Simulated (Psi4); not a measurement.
Silane (`[SiH4]`): measurement beside calculation (Psi4, PBE0-D4/def2-TZVP geometry).

Z-matrix (Å, degrees):
```
Si
H 1 1.485
H 1 1.485 2 109.6
H 1 1.485 2 109.4 3 -120.2
H 1 1.485 2 109.4 3 120.0
```

Measured: 2190 cm⁻¹ (Si-H stretching band, approximate position, FTIR absorption); 900 cm⁻¹ (Si-H bending band, approximate position, FTIR absorption). Source: Gas Phase Reaction of Silane with Water at Different Temperatures and Supported by Plasma, 2023 (pmc:9996801).

Harmonic PBE0-D4 wavenumbers (cm⁻¹, unscaled): 905, 907, 908, 968, 970, 2234, 2243, 2243, 2245. Fundamentals include anharmonicity and usually lie a few per cent under these; harmonic values from spectra compare directly.

All Psi4 runs use density fitting.

The Psi4 run behind this (5 atoms in its input) took 20 s (wall time) on 2 threads of Intel Xeon at 2.5 GHz (Skylake/Cascade Lake). The host was shared with other jobs, which can slow a run.
